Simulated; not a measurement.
In r²SCAN (plane waves, PAW), BeTe in the zinc blende structure (F-43m) relaxes to a = 5.657 Å. Te has 4 nearest neighbours from 2.45 Å (tetrahedral); Be has 4 nearest neighbours from 2.45 Å (tetrahedral). Against the elements it lies at -0.47 eV/atom, with no fitted shifts.

It is gapped at this level: 2.38 eV (indirect). The valence maximum lies at Γ and the conduction minimum at X (3 equivalent valleys). HSE06 on the same cell gives 2.69 eV. Gap from r²SCAN with spin–orbit coupling: 2.09 eV. The electron mass is 0.25, 0.25, 2.1 mₑ (principal values).

An equation-of-state fit gives a bulk modulus of 59.3 GPa. The relaxed-ion elastic constants in GPa are C11 = 101, C12 = 38.3, C44 = 52.3. The elastic constants imply a Debye temperature near 340 K. Perturbation theory gives ε∞ = 6.88. Letting the ions move raises it to ε0 = 8.18. Born charges are Te -1.44, Be +1.44 e. Without the LO–TO term the highest mode at Γ lies at 455 cm^-1. Bader charges are Te -1.55, Be +1.55 e.

Measured, for comparison: gap (eV) 2.80 [temperature not stated; as given in arXiv:1807.05623] against 2.38 (2.09 with spin–orbit coupling); HSE06 2.69; a (Å) 5.626 [temperature not stated; as given in Fabio Bernardini, Maria Peressi, Vincenzo Fiorentini, Physical review. B, Condensed matter (2000), arXiv:cond-mat/0007180] against 5.657; B₀ (GPa) 67.0 [room temperature; as given in arXiv:2303.01780] against 59.3. The calculation is for a static lattice.

The r²SCAN relaxation kept the symmetry of its start. The references are the lowest solids computed at this level, not always the standard phases. Scalar-relativistic: spin–orbit coupling is off unless named, which matters more the heavier the elements.

Potentials: the later of the program's two PAW sets.
